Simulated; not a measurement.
### Question
ZrB$_{2}$ in space group P6/mmm (No. 191; Zr on 1a, B on 2d) is relaxed with plane-wave PAW PBEsol. What lattice parameters of the conventional cell result?

### Answer
a = 3.155 Å, c = 3.507 Å.

### Question
Is it a metal or does it have a gap at this level?

### Answer
No gap at this level.

Measured, for comparison: a (Å) 3.170 [room temperature; as given in Yanhui Zhang, Alessandro Lunghi, Stefano Sanvito, Acta Materialia (2020), arXiv:1911.03307] against 3.155; c (Å) 3.532 [room temperature; as given in Yanhui Zhang, Alessandro Lunghi, Stefano Sanvito, Acta Materialia (2020), arXiv:1911.03307] against 3.507. The calculation is for a static lattice.

Symmetry was held in the PBEsol relaxation. The run is not spin-polarised. Scalar-relativistic: spin–orbit coupling is off unless named, which matters more the heavier the elements.

Potentials: the earlier of the program's two PAW sets. The files were generated under PBE; for other functionals the program regenerates the frozen cores, and for LDA and PBEsol the local potential too.
